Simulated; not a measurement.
**MgB2, first-principles data**

MgB2:
```yaml
crystal:
  lattice:
    - [3.03279, 0.00000, 0.00000]
    - [-1.51640, 2.62648, 0.00000]
    - [0.00000, 0.00000, 3.46471]
  atoms:
    - { symbol: Mg, position: [0.00000, 0.00000, 0.00000] }
    - { symbol: B, position: [0.33333, 0.66667, 0.50000] }
    - { symbol: B, position: [0.66667, 0.33333, 0.50000] }
```

Space group P6/mmm (No. 191); conventional cell a = 3.0328 Å, b = 3.0328 Å, c = 3.4647 Å, α = 90.00°, β = 90.00°, γ = 120.00°.

Method: plane-wave PAW LDA. The cell and atoms are relaxed at this level. Other levels are named where they apply.

**Cell and energy**

```json
{
 "volume_per_atom": "9.20 Å³",
 "density": "2.76 g/cm³",
 "Formation energy from the elements (no fitted shifts)": "-0.15 eV/atom"
}
```

**Electronic structure**

```json
{
  "electronic_character": "metallic (no gap)",
  "Density of states at the Fermi level": "0.23 states/eV per atom (mean over ±0.08 eV)"
}
```

**Mechanics**

```json
{
 "Bulk modulus (Birch–Murnaghan fit)": "154 GPa",
 "Pressure derivative B′": "3.5",
 "Elastic constants (relaxed ions, GPa)": "C11 = 454, C12 = 67.0, C13 = 39.2, C33 = 280, C44 = 78.4",
 "mechanical_stability": "stable (all eigenvalues of C positive)",
 "hill_bulk_and_shear_moduli": "160 and 128 GPa",
 "Young's modulus": "304 GPa",
 "Poisson's ratio": "0.18",
 "debye_temperature_from_the_elastic_constants": "1070 K"
}
```

**Phonons**

```json
{
 "highest_zone_centre_frequency": "87.7 meV",
 "zone_centre_stability": "no imaginary mode at Γ",
 "dynamical_stability_on_the_path": "stable (no imaginary branch)",
 "zero_point_energy": "91.4 meV/atom",
 "Vibrational entropy at 300 K": "11.3 J/(K·mol of atoms)"
}
```

Measured values beside these (the calculation is for a static lattice, so differences also hold thermal and zero-point effects unless the basis says static lattice):

| quantity | measured | LDA | basis and source |
|---|---|---|---|
| ΔH_f (eV/atom) | -0.32 | -0.15 | room temperature; 298 K; as given in Amanda Wang, Ryan Kingsbury, Matthew McDermott et al., Scientific Reports (2021), doi:10.1038/s41598-021-94550-5 |

Symmetry was held in the LDA relaxation. As this level gives no gap, shear constants depend on the k-mesh and smearing (Fermi–Dirac, 0.1 eV here). As this level gives no gap, phonon frequencies hold no LO–TO term and depend on the k-mesh and smearing (Fermi–Dirac, 0.1 eV here). On the denser mesh and wider smearing of the elastic run this cell carries a stress of 0.8 GPa. The references are the lowest solids computed at this level, not always the standard phases.

Potentials: the later of the program's two PAW sets.
